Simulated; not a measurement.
Relaxed bulk BeNi:

```
Be Ni
1.0
     2.61111    0.00000    0.00000
     0.00000    2.61111    0.00000
     0.00000    0.00000    2.61111
Be Ni
1 1
Cartesian
  0.0000 0.0000 0.0000
  1.3056 1.3056 1.3056
```

Miller indices refer to the conventional cell of Pm-3m (No. 221), a = 2.611 Å, b = 2.611 Å, c = 2.611 Å, α = 90.00°, β = 90.00°, γ = 90.00°.

Consider the (100) slab of 9 planes, 10.4 Å thick with 15 Å of vacuum as cut; outer planes Be (top) and Be (bottom), all atoms relaxed.

Level of theory: DFT PBE, scalar-relativistic, plane waves, PAW. Cutoff 420 eV; k points 13×13×1 on the computed 9-atom cell (Γ-centred); Gaussian smearing, width 0.10 eV; no spin polarisation. A dipole correction removes the field between periodic images along c.

The slab isn't stoichiometric (Be5Ni4), so its surface energy depends on the chemical potentials; it is given with the excess atoms taken from the element's standard state, a limit at which the compound may itself be unstable, so the figure can be too low.

**Question.** Give the surface energy with the excess atoms taken from the elements.

**Answer.** 1.80 J/m².

**Question.** Give the work function.

**Answer.** 3.39 eV.

**Question.** The top two planes lie 1.306 Å apart in the bulk. How does relaxation change this?

**Answer.** The spacing becomes 1.117 Å (-14.5 %).

Spin polarisation was left out, and a magnetic state may lie lower.

Time and hardware: 6 of the runs behind this took 1.5 s to 3.8 min of wall time each (median 13 s), on 1 to 2 threads of Arm Neoverse V1 (where recorded). Of these: PBE cell relaxation (2 atoms), 8.3 s on 2 threads; PBE single point (2 runs, 2 to 9 atoms), 1.5 to 39 s each on one thread; PBE relaxation (9 atoms), 3.8 min on one thread. Each time covers all that its run computed. Some hosts were shared with other jobs. The program was a development build.
